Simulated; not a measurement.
**Question.** MnF₂ (rutile, P4_2/mnm) is relaxed with the unnamed program at the PBE level (PAW). What lattice parameters of the conventional cell result?

**Answer.** a = 4.936 Å, c = 3.321 Å.

These are the values of the symmetrised cell.

**Question.** Give the free coordinates with the occupied sites.

**Answer.** In one choice of origin and axes:

```json
[
 {"atom": "Mn", "site": "2a", "symmetry": "m.mm", "x": "0.0000", "y": "0.0000", "z": "0.0000"},
 {"atom": "F", "site": "4g", "symmetry": "m.2m", "x": "0.1965", "y": "0.1965", "z": "0.5000"}
]
```

**Question.** Is it a metal or does it have a gap at this level?

**Answer.** A gap of 2.24 eV, indirect.

Measured, for comparison: gap (eV) 9.90 [the source doubts the polymorph; temperature not stated; as given in Protik Das, Timur Bazhirov, Journal of Physics Conference Series (2019), arXiv:1808.05325] against 2.24; a (Å) 4.874 [temperature not stated; as given in Cinthia Antunes Corrêa, Karel Výborný, Physical review. B. (2018), arXiv:1805.11339] against 4.936; c (Å) 3.311 [temperature not stated; as given in Cinthia Antunes Corrêa, Karel Výborný, Physical review. B. (2018), arXiv:1805.11339] against 3.321. The calculation is for a static lattice.

Symmetry was held in the PBE relaxation, as lowered by the spin order. Magnetic state: antiferromagnetic, chosen from 5 collinear starts compared on coarse meshes (ties went to the first, and starts can fall back to one state), not a proven ground state. No Hubbard U is applied.

Potentials: the later of the program's two PAW sets.
